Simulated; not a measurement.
# The phosphorus atom (quartet): density functionals in aug-cc-pVDZ

Aim: run the phosphorus atom (quartet) with a set of functionals in one basis and compare levels, spin and time.

The runs use an electronic-structure code, Gaussian basis; aug-cc-pVDZ, all electrons in the functionals, frozen cores in the correlation of double hybrids and RPA.

Plan: SPW92, PBE, BLYP, revPBE, r2SCAN, B97M-V, PBE0, B3LYP, r2SCANh, r2SCAN0, BHLYP, CAM-B3LYP, wB97X-V, wB97M-V, HSE06, B2PLYP, PBE-QIDH, RPA-PBE.

## (1) The atom

A free atom, in its lowest state of this spin that the program finds.

1 atom, charge 0, spin multiplicity 4.

No dispersion term is added; B97M-V, wB97X-V, wB97M-V hold VV10 nonlocal correlation. B3LYP takes the VWN-RPA correlation. HSE06 is the plane-wave form.

## (2) SPW92 (unrestricted)

Contents of in.yaml:

```yaml
crystal:
  periodic: [false, false, false]
  atoms:
    - {symbol: P, position_ang: [0.000000, 0.000000, 0.000000]}
basis:
  gaussian: {orbitals: aug-cc-pVDZ}
magnetization: {spin_polarized: true, initial_magnetization: 3}
hamiltonian: {xc: {name: SPW92}}
```

Run with:

```bash
dft run in.yaml --threads 1 --pin off --events-out ev --progress --plain --max-ram 2393MiB
```

What it wrote:

```text
Functional definition: SPW92
  name "SPW92"
  cite "Dirac, Proc. Camb. Phil. Soc. 26, 376 (1930) doi:10.1017/S0305004100016108"
  cite "Slater, Phys. Rev. 81, 385 (1951) doi:10.1103/PhysRev.81.385"
  cite "Perdew & Wang, Phys. Rev. B 45, 13244 (1992) doi:10.1103/PhysRevB.45.13244"
  exchange = slater_x
  correlation = pw_c
235 factors; their error is unknown
mean field evaluation 1: about -9251.1685 eV, gradient 3.7e0 eV
mean field evaluation 2: about -9251.2440 eV, gradient 2.7e0 eV
mean field evaluation 4: about -9251.2992 eV, gradient 6.0e-2 eV
mean field evaluation 8: about -9251.2943 eV, gradient 1.3e-4 eV
mean field -9251.29429689 eV, -339.9787946582 hartree, gradient 1.3e-6 eV, S^2 3.750573; 0 other end points of the search recorded, 0 dependent functions left out
reference -9251.29433481 eV, -339.9787960517 hartree; 9, 6 occupied and 18, 21 virtual orbitals, 235 factors
Total energy: -9251.29433481 eV, -339.9787960517 hartree
```

Run time: 0.15 s. Hardware: 1 thread of AMD EPYC 9R14, shared host.

From the report: ⟨S²⟩ of the determinant 3.751 (pure quartet: 3.75).

## (3) PBE (unrestricted)

in.yaml, as its differences from that of step 2:

```diff
@@ -7,2 +7,3 @@
 magnetization: {spin_polarized: true, initial_magnetization: 3}
-hamiltonian: {xc: {name: SPW92}}
+hamiltonian: {xc: {name: PBE}}
+output: {orbitals: {seedname: orbitals}}
```

The command is unchanged.

What it wrote:

```text
Functional definition: PBE
  name "PBE"
  cite "Perdew, Burke & Ernzerhof, Phys. Rev. Lett. 77, 3865 (1996) doi:10.1103/PhysRevLett.77.3865"
  parent pbe
  parameter kappa = 0.804
  parameter beta = 0.06672455060314922
  exchange = pbe_x(kappa = kappa, mu = beta*pi^2/3)
  correlation = pbe_c(beta = beta)
235 factors; their error is unknown
mean field evaluation 1: about -9281.6877 eV, gradient 3.8e0 eV
mean field evaluation 2: about -9281.7722 eV, gradient 2.5e0 eV
mean field evaluation 4: about -9281.8217 eV, gradient 5.0e-2 eV
mean field evaluation 8: about -9281.8172 eV, gradient 4.5e-5 eV
mean field -9281.81715070 eV, -341.1004888465 hartree, gradient 4.5e-5 eV, S^2 3.750315; 0 other end points of the search recorded, 0 dependent functions left out
reference -9281.81720061 eV, -341.1004906807 hartree; 9, 6 occupied and 18, 21 virtual orbitals, 235 factors
Total energy: -9281.81720061 eV, -341.1004906807 hartree
```

Wall time 0.21 s (1 thread of AMD EPYC 9R14, shared host).

From the report: ⟨S²⟩ of the determinant 3.750 (pure quartet: 3.75).

## (4) BLYP (unrestricted)

in.yaml, as its differences from that of step 3:

```diff
@@ -7,3 +7,2 @@
 magnetization: {spin_polarized: true, initial_magnetization: 3}
-hamiltonian: {xc: {name: PBE}}
-output: {orbitals: {seedname: orbitals}}
+hamiltonian: {xc: {name: BLYP}}
```

Same command.

What it wrote:

```text
Functional definition: BLYP
  name "BLYP"
  cite "Becke, Phys. Rev. A 38, 3098 (1988) doi:10.1103/PhysRevA.38.3098"
  cite "Lee, Yang & Parr, Phys. Rev. B 37, 785 (1988) doi:10.1103/PhysRevB.37.785"
  parameter beta = 0.0042
  parameter a = 0.04918
  parameter b = 0.132
  parameter c = 0.2533
  parameter d = 0.349
  exchange = b88_x(beta = beta)
  correlation = lyp_c(a = a, b = b, c = c, d = d)
235 factors; their error is unknown
mean field evaluation 1: about -9286.0188 eV, gradient 4.1e0 eV
mean field evaluation 2: about -9286.1048 eV, gradient 3.0e0 eV
mean field evaluation 4: about -9286.1763 eV, gradient 5.1e-2 eV
mean field evaluation 8: about -9286.1715 eV, gradient 2.0e-4 eV
mean field -9286.17150041 eV, -341.2605082469 hartree, gradient 4.7e-5 eV, S^2 3.750611; 0 other end points of the search recorded, 0 dependent functions left out
reference -9286.17172947 eV, -341.2605166646 hartree; 9, 6 occupied and 18, 21 virtual orbitals, 235 factors
Total energy: -9286.17172947 eV, -341.2605166646 hartree
```

It took 0.27 s on 1 thread of AMD EPYC 9R14, shared host.

From the report: ⟨S²⟩ of the determinant 3.751 (pure quartet: 3.75).

## (5) revPBE (unrestricted)

in.yaml, as its differences from that of step 4:

```diff
@@ -7,2 +7,2 @@
 magnetization: {spin_polarized: true, initial_magnetization: 3}
-hamiltonian: {xc: {name: BLYP}}
+hamiltonian: {xc: {name: revPBE}}
```

Same command.

What it wrote:

```text
Functional definition: revPBE
  name "revPBE"
  cite "Zhang & Yang, Phys. Rev. Lett. 80, 890 (1998) doi:10.1103/PhysRevLett.80.890"
  cite "Perdew, Burke & Ernzerhof, Phys. Rev. Lett. 77, 3865 (1996) doi:10.1103/PhysRevLett.77.3865"
  parameter kappa = 1.245
  parameter beta = 0.06672455060314922
  exchange = pbe_x(kappa = kappa, mu = beta*pi^2/3)
  correlation = pbe_c(beta = beta)
235 factors; their error is unknown
mean field evaluation 1: about -9284.3651 eV, gradient 3.6e0 eV
mean field evaluation 2: about -9284.4485 eV, gradient 2.4e0 eV
mean field evaluation 4: about -9284.4926 eV, gradient 5.1e-2 eV
mean field evaluation 8: about -9284.4880 eV, gradient 5.9e-5 eV
mean field -9284.48799110 eV, -341.1986404210 hartree, gradient 5.9e-5 eV, S^2 3.750429; 0 other end points of the search recorded, 0 dependent functions left out
reference -9284.48805350 eV, -341.1986427140 hartree; 9, 6 occupied and 18, 21 virtual orbitals, 235 factors
Total energy: -9284.48805350 eV, -341.1986427140 hartree
```

It took 0.21 s on 1 thread of AMD EPYC 9R14, shared host.

From the report: ⟨S²⟩ of the determinant 3.750 (pure quartet: 3.75).

## (6) r2SCAN (unrestricted)

in.yaml, as its differences from that of step 5:

```diff
@@ -7,2 +7,2 @@
 magnetization: {spin_polarized: true, initial_magnetization: 3}
-hamiltonian: {xc: {name: revPBE}}
+hamiltonian: {xc: {name: r2SCAN}}
```

Same command.

What it wrote:

```text
Functional definition: r2SCAN
  name "r2SCAN"
  cite "Furness, Kaplan, Ning, Perdew & Sun, J. Phys. Chem. Lett. 11, 8208 (2020) doi:10.1021/acs.jpclett.0c02405"
  cite "Furness, Kaplan, Ning, Perdew & Sun, J. Phys. Chem. Lett. 11, 9248 (2020) doi:10.1021/acs.jpclett.0c03077"
  parent r2scan
  parameter k0 = 0.174
  parameter k1 = 0.065
  parameter a1 = 4.9479
  exchange = r2scan_x(k0 = k0, k1 = k1, a1 = a1)
  correlation = r2scan_c
235 factors; their error is unknown
mean field evaluation 1: about -9285.4253 eV, gradient 3.2e0 eV
mean field evaluation 2: about -9285.5007 eV, gradient 1.5e0 eV
mean field evaluation 4: about -9285.5166 eV, gradient 1.3e-2 eV
mean field evaluation 8: about -9285.5108 eV, gradient 2.5e-4 eV
mean field -9285.51077352 eV, -341.2362269817 hartree, gradient 3.6e-5 eV, S^2 3.750282; 0 other end points of the search recorded, 0 dependent functions left out
reference -9285.51079698 eV, -341.2362278437 hartree; 9, 6 occupied and 18, 21 virtual orbitals, 235 factors
Total energy: -9285.51079698 eV, -341.2362278437 hartree
```

Wall time 0.54 s (1 thread of AMD EPYC 9R14, shared host).

From the report: ⟨S²⟩ of the determinant 3.750 (pure quartet: 3.75).

## (7) B97M-V (unrestricted)

in.yaml, as its differences from that of step 6:

```diff
@@ -7,2 +7,2 @@
 magnetization: {spin_polarized: true, initial_magnetization: 3}
-hamiltonian: {xc: {name: r2SCAN}}
+hamiltonian: {xc: {name: B97M-V}}
```

The command is unchanged.

What it wrote:

```text
Functional definition: B97M-V
  name "B97M-V"
  cite "Mardirossian & Head-Gordon, J. Chem. Phys. 142, 074111 (2015) doi:10.1063/1.4907719"
  cite "Becke, J. Chem. Phys. 107, 8554 (1997) doi:10.1063/1.475007"
  cite "Vydrov & Van Voorhis, J. Chem. Phys. 133, 244103 (2010) doi:10.1063/1.3521275"
  # Of w^i u^j: cxij and so on, Table III.
  parameter cx00 = 1.000
  parameter cx01 = 1.308
  parameter cx02 = 1.901
  parameter cx10 = 0.416
  parameter cx11 = 3.070
  parameter css00 = 1.000
  parameter css02 = -1.855
  parameter css10 = -5.668
  parameter css32 = -20.497
  parameter css42 = -20.364
  parameter cos00 = 1.000
  parameter cos01 = 1.573
  parameter cos03 = -6.298
  parameter cos10 = 2.535
  parameter cos32 = -6.427
  parameter b = 6.0
  parameter c = 0.01
  gx(w, u) = cx00 + cx01*u + cx02*u^2 + (cx10 + cx11*u)*w
  gss(w, u) = css00 + css02*u^2 + css10*w + (css32*w^3 + css42*w^4)*u^2
  gos(w, u) = cos00 + cos01*u + cos03*u^3 + cos10*w + cos32*w^3*u^2
  exchange = spin_sum(e_x_unif_s*gx(b97_w, b97_u_x))
  correlation = spin_sum(e_c_pw_mod_same_spin*gss(b97_w, b97_u_same))
      + integral(e_c_pw_mod_opposite_spin*gos(b97_w_opposite, b97_u_opposite)) + vv10(b, c)
235 factors; their error is unknown
mean field evaluation 1: about -9283.5655 eV, gradient 3.8e0 eV
mean field evaluation 2: about -9283.6517 eV, gradient 2.3e0 eV
mean field evaluation 4: about -9283.6907 eV, gradient 1.9e-2 eV
mean field evaluation 8: about -9283.6849 eV, gradient 1.4e-4 eV
mean field -9283.68492424 eV, -341.1691282582 hartree, gradient 2.1e-6 eV, S^2 3.752369; 0 other end points of the search recorded, 0 dependent functions left out
reference -9283.68499538 eV, -341.1691308725 hartree; 9, 6 occupied and 18, 21 virtual orbitals, 235 factors
Total energy: -9283.68499538 eV, -341.1691308725 hartree
```

It took 0.63 s on 1 thread of AMD EPYC 9R14, shared host.

From the report: ⟨S²⟩ of the determinant 3.752 (pure quartet: 3.75).

## (8) PBE0 (unrestricted)

in.yaml, as its differences from that of step 7:

```diff
@@ -7,2 +7,3 @@
 magnetization: {spin_polarized: true, initial_magnetization: 3}
-hamiltonian: {xc: {name: B97M-V}}
+hamiltonian: {xc: {name: PBE0}}
+output: {orbitals: {seedname: orbitals}}
```

The command is unchanged.

What it wrote:

```text
Functional definition: PBE0
  name "PBE0"
  cite "Adamo & Barone, J. Chem. Phys. 110, 6158 (1999) doi:10.1063/1.478522"
  cite "Perdew, Burke & Ernzerhof, Phys. Rev. Lett. 77, 3865 (1996) doi:10.1103/PhysRevLett.77.3865"
  parent pbe
  parameter a = 0.25
  parameter kappa = 0.804
  parameter beta = 0.06672455060314922
  exchange = (1 - a)*pbe_x(kappa = kappa, mu = beta*pi^2/3) + a*exact_x
  correlation = pbe_c(beta = beta)
145 factors; integrals over basis functions are off by at most 2.0e-4 eV
mean field evaluation 1: about -9282.6567 eV, gradient 2.8e0 eV
mean field evaluation 2: about -9282.7143 eV, gradient 1.1e0 eV
mean field evaluation 4: about -9282.7222 eV, gradient 7.0e-2 eV
mean field evaluation 8: about -9282.7222 eV, gradient 4.1e-6 eV
mean field -9282.72221599 eV, -341.1337493824 hartree, gradient 4.2e-6 eV, S^2 3.750247; 0 other end points of the search recorded, 0 dependent functions left out
reference -9282.72225584 eV, -341.1337508468 hartree; 9, 6 occupied and 18, 21 virtual orbitals, 145 factors
Total energy: -9282.72225584 eV, -341.1337508468 hartree
```

Run time: 0.21 s. Hardware: 1 thread of AMD EPYC 9R14, shared host.

From the report: ⟨S²⟩ of the determinant 3.750 (pure quartet: 3.75).

## (9) B3LYP (unrestricted)

in.yaml, as its differences from that of step 8:

```diff
@@ -7,3 +7,2 @@
 magnetization: {spin_polarized: true, initial_magnetization: 3}
-hamiltonian: {xc: {name: PBE0}}
-output: {orbitals: {seedname: orbitals}}
+hamiltonian: {xc: {name: B3LYP}}
```

Same command.

What it wrote:

```text
Functional definition: B3LYP
  name "B3LYP"
  cite "Stephens, Devlin, Chabalowski & Frisch, J. Phys. Chem. 98, 11623 (1994) doi:10.1021/j100096a001"
  cite "Becke, Phys. Rev. A 38, 3098 (1988) doi:10.1103/PhysRevA.38.3098"
  cite "Lee, Yang & Parr, Phys. Rev. B 37, 785 (1988) doi:10.1103/PhysRevB.37.785"
  cite "Vosko, Wilk & Nusair, Can. J. Phys. 58, 1200 (1980) doi:10.1139/p80-159"
  parameter a0 = 0.2
  parameter ax = 0.72
  parameter ac = 0.81
  exchange = (1 - a0 - ax)*slater_x + ax*b88_x + a0*exact_x
  correlation = (1 - ac)*vwn_rpa_c + ac*lyp_c
145 factors; integrals over basis functions are off by at most 2.0e-4 eV
mean field evaluation 1: about -9286.5716 eV, gradient 3.2e0 eV
mean field evaluation 2: about -9286.6413 eV, gradient 1.5e0 eV
mean field evaluation 4: about -9286.6577 eV, gradient 5.6e-2 eV
mean field evaluation 8: about -9286.6580 eV, gradient 4.0e-4 eV
mean field -9286.65800828 eV, -341.2783870816 hartree, gradient 6.9e-6 eV, S^2 3.750545; 0 other end points of the search recorded, 0 dependent functions left out
reference -9286.65818634 eV, -341.2783936249 hartree; 9, 6 occupied and 18, 21 virtual orbitals, 145 factors
Total energy: -9286.65818634 eV, -341.2783936249 hartree
```

Run time: 0.24 s. Hardware: 1 thread of AMD EPYC 9R14, shared host.

From the report: ⟨S²⟩ of the determinant 3.751 (pure quartet: 3.75).

## (10) r2SCANh (unrestricted)

in.yaml, as its differences from that of step 9:

```diff
@@ -7,2 +7,2 @@
 magnetization: {spin_polarized: true, initial_magnetization: 3}
-hamiltonian: {xc: {name: B3LYP}}
+hamiltonian: {xc: {name: r2SCANh}}
```

The command is unchanged.

What it wrote:

```text
Functional definition: r2SCANh
  name "r2SCANh"
  cite "Bursch, Neugebauer, Ehlert & Grimme, J. Chem. Phys. 156, 134105 (2022) doi:10.1063/5.0086040"
  cite "Furness, Kaplan, Ning, Perdew & Sun, J. Phys. Chem. Lett. 11, 8208 (2020) doi:10.1021/acs.jpclett.0c02405"
  cite "Furness, Kaplan, Ning, Perdew & Sun, J. Phys. Chem. Lett. 11, 9248 (2020) doi:10.1021/acs.jpclett.0c03077"
  parent r2scan
  parameter a = 0.1
  parameter k0 = 0.174
  parameter k1 = 0.065
  parameter a1 = 4.9479
  exchange = (1 - a)*r2scan_x(k0 = k0, k1 = k1, a1 = a1) + a*exact_x
  correlation = r2scan_c
145 factors; integrals over basis functions are off by at most 2.0e-4 eV
mean field evaluation 1: about -9285.4363 eV, gradient 2.9e0 eV
mean field evaluation 2: about -9285.5020 eV, gradient 1.2e0 eV
mean field evaluation 4: about -9285.5104 eV, gradient 1.3e-1 eV
mean field evaluation 8: about -9285.5106 eV, gradient 2.5e-4 eV
mean field -9285.51056947 eV, -341.2362194831 hartree, gradient 2.3e-5 eV, S^2 3.750279; 0 other end points of the search recorded, 0 dependent functions left out
reference -9285.51059061 eV, -341.2362202596 hartree; 9, 6 occupied and 18, 21 virtual orbitals, 145 factors
Total energy: -9285.51059061 eV, -341.2362202596 hartree
```

It took 0.51 s on 1 thread of AMD EPYC 9R14, shared host.

From the report: ⟨S²⟩ of the determinant 3.750 (pure quartet: 3.75).

## (11) r2SCAN0 (unrestricted)

in.yaml, as its differences from that of step 10:

```diff
@@ -7,2 +7,2 @@
 magnetization: {spin_polarized: true, initial_magnetization: 3}
-hamiltonian: {xc: {name: r2SCANh}}
+hamiltonian: {xc: {name: r2SCAN0}}
```

Same command.

What it wrote:

```text
Functional definition: r2SCAN0
  name "r2SCAN0"
  cite "Bursch, Neugebauer, Ehlert & Grimme, J. Chem. Phys. 156, 134105 (2022) doi:10.1063/5.0086040"
  cite "Furness, Kaplan, Ning, Perdew & Sun, J. Phys. Chem. Lett. 11, 8208 (2020) doi:10.1021/acs.jpclett.0c02405"
  cite "Furness, Kaplan, Ning, Perdew & Sun, J. Phys. Chem. Lett. 11, 9248 (2020) doi:10.1021/acs.jpclett.0c03077"
  parent r2scan
  parameter a = 0.25
  parameter k0 = 0.174
  parameter k1 = 0.065
  parameter a1 = 4.9479
  exchange = (1 - a)*r2scan_x(k0 = k0, k1 = k1, a1 = a1) + a*exact_x
  correlation = r2scan_c
145 factors; integrals over basis functions are off by at most 2.0e-4 eV
mean field evaluation 1: about -9285.4523 eV, gradient 2.7e0 eV
mean field evaluation 2: about -9285.5072 eV, gradient 8.4e-1 eV
mean field evaluation 4: about -9285.5113 eV, gradient 1.4e-1 eV
mean field evaluation 8: about -9285.5115 eV, gradient 2.1e-4 eV
mean field -9285.51152302 eV, -341.2362545251 hartree, gradient 1.4e-5 eV, S^2 3.750276; 0 other end points of the search recorded, 0 dependent functions left out
reference -9285.51154074 eV, -341.2362551764 hartree; 9, 6 occupied and 18, 21 virtual orbitals, 145 factors
Total energy: -9285.51154074 eV, -341.2362551764 hartree
```

Wall time 0.51 s (1 thread of AMD EPYC 9R14, shared host).

From the report: ⟨S²⟩ of the determinant 3.750 (pure quartet: 3.75).

## (12) BHLYP (unrestricted)

in.yaml, as its differences from that of step 11:

```diff
@@ -7,2 +7,2 @@
 magnetization: {spin_polarized: true, initial_magnetization: 3}
-hamiltonian: {xc: {name: r2SCAN0}}
+hamiltonian: {xc: {name: BHLYP}}
```

The command is unchanged.

What it wrote:

```text
Functional definition: BHLYP
  name "BHLYP"
  cite "Becke, J. Chem. Phys. 98, 1372 (1993) doi:10.1063/1.464304"
  cite "Becke, Phys. Rev. A 38, 3098 (1988) doi:10.1103/PhysRevA.38.3098"
  cite "Lee, Yang & Parr, Phys. Rev. B 37, 785 (1988) doi:10.1103/PhysRevB.37.785"
  parameter a = 0.5
  exchange = (1 - a)*b88_x + a*exact_x
  correlation = lyp_c
145 factors; integrals over basis functions are off by at most 2.0e-4 eV
mean field evaluation 1: about -9286.3191 eV, gradient 2.5e0 eV
mean field evaluation 2: about -9286.3631 eV, gradient 5.9e-1 eV
mean field evaluation 4: about -9286.3660 eV, gradient 1.0e-1 eV
mean field evaluation 8: about -9286.3661 eV, gradient 2.6e-5 eV
mean field -9286.36613154 eV, -341.2676608090 hartree, gradient 2.6e-5 eV, S^2 3.750519; 0 other end points of the search recorded, 0 dependent functions left out
reference -9286.36625237 eV, -341.2676652497 hartree; 9, 6 occupied and 18, 21 virtual orbitals, 145 factors
Total energy: -9286.36625237 eV, -341.2676652497 hartree
```

It took 0.24 s on 1 thread of AMD EPYC 9R14, shared host.

From the report: ⟨S²⟩ of the determinant 3.751 (pure quartet: 3.75).

## (13) CAM-B3LYP (unrestricted)

in.yaml, as its differences from that of step 12:

```diff
@@ -7,2 +7,2 @@
 magnetization: {spin_polarized: true, initial_magnetization: 3}
-hamiltonian: {xc: {name: BHLYP}}
+hamiltonian: {xc: {name: CAM-B3LYP}}
```

The command is unchanged.

What it wrote:

```text
Functional definition: CAM-B3LYP
  name "CAM-B3LYP"
  cite "Yanai, Tew & Handy, Chem. Phys. Lett. 393, 51 (2004) doi:10.1016/j.cplett.2004.06.011"
  cite "Iikura, Tsuneda, Yanai & Hirao, J. Chem. Phys. 115, 3540 (2001) doi:10.1063/1.1383587"
  cite "Becke, Phys. Rev. A 38, 3098 (1988) doi:10.1103/PhysRevA.38.3098"
  cite "Lee, Yang & Parr, Phys. Rev. B 37, 785 (1988) doi:10.1103/PhysRevB.37.785"
  cite "Vosko, Wilk & Nusair, Can. J. Phys. 58, 1200 (1980) doi:10.1139/p80-159"
  parameter alpha = 0.19
  parameter beta = 0.46
  parameter omega = 0.33/bohr
  parameter ac = 0.81
  # Exact exchange under (alpha + beta erf(omega r))/r, Becke's under what is left of 1/r.
  exchange = (1 - alpha - beta)*b88_x + beta*b88_x_sr(omega) + alpha*exact_x + beta*exact_x_lr(omega)
  correlation = (1 - ac)*vwn5_c + ac*lyp_c
145 factors; integrals over basis functions are off by at most 2.0e-4 eV
64 factors; integrals over basis functions are off by at most 8.9e-5 eV
mean field evaluation 1: about -9286.3407 eV, gradient 2.2e0 eV
mean field evaluation 2: about -9286.3751 eV, gradient 5.5e-1 eV
mean field evaluation 4: about -9286.3773 eV, gradient 9.0e-2 eV
mean field evaluation 8: about -9286.3774 eV, gradient 6.4e-5 eV
mean field -9286.37736077 eV, -341.2680734755 hartree, gradient 6.3e-5 eV, S^2 3.750238; 0 other end points of the search recorded, 0 dependent functions left out
reference -9286.37744542 eV, -341.2680765866 hartree; 9, 6 occupied and 18, 21 virtual orbitals, 145 factors
Total energy: -9286.37744542 eV, -341.2680765866 hartree
```

Wall time 0.27 s (1 thread of AMD EPYC 9R14, shared host).

From the report: ⟨S²⟩ of the determinant 3.750 (pure quartet: 3.75).

## (14) wB97X-V (unrestricted)

in.yaml, as its differences from that of step 13:

```diff
@@ -7,2 +7,2 @@
 magnetization: {spin_polarized: true, initial_magnetization: 3}
-hamiltonian: {xc: {name: CAM-B3LYP}}
+hamiltonian: {xc: {name: wB97X-V}}
```

Same command.

What it wrote:

```text
Functional definition: wB97X-V
  name "wB97X-V"
  cite "Mardirossian & Head-Gordon, Phys. Chem. Chem. Phys. 16, 9904 (2014) doi:10.1039/C3CP54374A"
  cite "Becke, J. Chem. Phys. 107, 8554 (1997) doi:10.1063/1.475007"
  cite "Vydrov & Van Voorhis, J. Chem. Phys. 133, 244103 (2010) doi:10.1063/1.3521275"
  parameter omega = 0.3/bohr
  parameter cx = 0.167
  parameter cx1 = 0.603
  parameter cx2 = 1.194
  parameter css0 = 0.556
  parameter css1 = -0.257
  parameter cos0 = 1.219
  parameter cos1 = -1.850
  parameter b = 6.0
  parameter c = 0.01
  exchange = spin_sum(e_x_unif_sr(omega)*poly(b97_u_x, 1 - cx, cx1, cx2)) + cx*exact_x_sr(omega) + exact_x_lr(omega)
  correlation = spin_sum(e_c_pw_same_spin*poly(b97_u_same, css0, css1))
      + integral(e_c_pw_opposite_spin*poly(b97_u_opposite, cos0, cos1)) + vv10(b, c)
145 factors; integrals over basis functions are off by at most 2.0e-4 eV
61 factors; integrals over basis functions are off by at most 8.2e-5 eV
mean field evaluation 1: about -9284.4862 eV, gradient 1.8e0 eV
mean field evaluation 2: about -9284.5162 eV, gradient 4.1e-1 eV
mean field evaluation 4: about -9284.5155 eV, gradient 4.1e-1 eV
mean field evaluation 8: about -9284.5178 eV, gradient 9.2e-4 eV
mean field -9284.51778638 eV, -341.1997353772 hartree, gradient 2.4e-5 eV, S^2 3.750206; 0 other end points of the search recorded, 0 dependent functions left out
reference -9284.51778951 eV, -341.1997354922 hartree; 9, 6 occupied and 18, 21 virtual orbitals, 145 factors
Total energy: -9284.51778951 eV, -341.1997354922 hartree
```

Wall time 0.69 s (1 thread of AMD EPYC 9R14, shared host).

From the report: ⟨S²⟩ of the determinant 3.750 (pure quartet: 3.75).

(Part 1 of 2 ends here.)
